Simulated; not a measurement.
**Al2HF (singlet): inputs that go wrong**

2 inputs are run for Al2HF (singlet) as typed; the log has to tell whether the result can be used and what must change.

The runs use an electronic-structure code, Gaussian basis; the settings change from run to run.

19 further runs of the same task are left out: 8 that didn't finish, 11 set aside as unsound or not needed.

## 1. What is computed

The geometry is a PBE0/def2-TZVP stationary point (not a proven minimum).

4 atoms, charge 0, spin multiplicity 1.

Atoms are counted from 1 here; the program's logs count them from 0.

Bond lengths: Al1–Al2 2.671 Å, Al1–H4 1.800 Å, Al2–F3 1.660 Å. Angles: Al2–Al1–H4 48.0°, Al1–Al2–F3 148.2°.

## 2. Attempt 1

File in.yaml:

```yaml
crystal:
  periodic: [false, false, false]
  atoms:
    - {symbol: Al, position_ang: [0.000000, 0.086032, 2.051632]}
    - {symbol: Al, position_ang: [0.000000, -0.340512, -0.585065]}
    - {symbol: F, position_ang: [0.000000, 0.297062, -2.117226]}
    - {symbol: H, position_ang: [0.000000, 1.212928, 0.648553]}
basis:
  gaussian: {orbitals: def2-SVPD}
correlation: {method: fic_mrcisd_q, electrons: outside_noble_gas, active_space: {window: {electrons: 2, orbitals: 2}, places: [1, 2]}}
scf: {lower_state_search: off}
```

Started as:

```bash
> dft run in.yaml --threads 1 --pin off --events-out ev --progress --plain --max-ram 2393MiB
```

Standard output:

```text
Error: invalid value for `correlation.active_space`: name one of window, places and ras
```

Wall time 0.14 s (1 thread of AMD EPYC, shared host).

Diagnosis: The run was refused. The active space is defined twice. To mend it, keep one definition.

## 3. Attempt 2

File in.yaml:

```yaml
crystal:
  periodic: [false, false, false]
  atoms:
    - {symbol: Al, position_ang: [0.000000, 0.086032, 2.051632]}
    - {symbol: Al, position_ang: [0.000000, -0.340512, -0.585065]}
    - {symbol: F, position_ang: [0.000000, 0.297062, -2.117226]}
    - {symbol: H, position_ang: [0.000000, 1.212928, 0.648553]}
basis:
  gaussian: {orbitals: 6-31G}
correlation: {method: fic_mrcisd_q, electrons: valence, active_space: {window: {electrons: 6, orbitals: 2}}}
scf: {omitted_lower_state_checks: [cluster_reference]}
```

Same command.

Standard output:

```text
Functional definition: HF
  name "HF"
  cite "Fock, Z. Phys. 61, 126 (1930) doi:10.1007/BF01340294"
  parent pbe
  exchange = exact_x
  correlation = 0
these checks for a lower state are left out or cut short: cluster_reference
386 factors; integrals over basis functions are off by at most 1.6e-4 eV
mean field evaluation 1: about -15883.7454 eV, gradient 3.0e1 eV
mean field evaluation 2: about -15883.7513 eV, gradient 3.0e1 eV
mean field evaluation 4: about -15885.7968 eV, gradient 1.5e0 eV
mean field evaluation 8: about -15885.8236 eV, gradient 3.9e-4 eV
mean field -15885.82362061 eV, -583.7932502596 hartree, gradient 1.3e-6 eV, S^2 0.000000; 0 other end points of the search recorded, 0 dependent functions left out; unrestricted orbitals would lower it
reference -15885.82362061 eV, -583.7932502596 hartree; 18, 18 occupied and 19, 19 virtual orbitals, 386 factors
Error: 6 electrons in 2 orbitals form no window around the highest filled level of the reference
```

Run time: 1.1 s. Hardware: 1 thread of AMD EPYC, shared host.

What is wrong: The run stopped with an error. The active window can't be built from these electrons and orbitals. Fix: choose counts that fit the spin, the electrons and the basis.

## 4. How the runs ended

| attempt | level | ended | cause | time |
| --- | --- | --- | --- | --- |
| 1 | MRCISD+Q(2,2)/def2-SVPD | refused | the active space is defined twice | 0.14 s |
| 2 | MRCISD+Q(6,2)/6-31G | stopped by an error | the active window can't be built from these electrons and orbitals | 1.1 s |

1 refused, 1 stopped by an error.
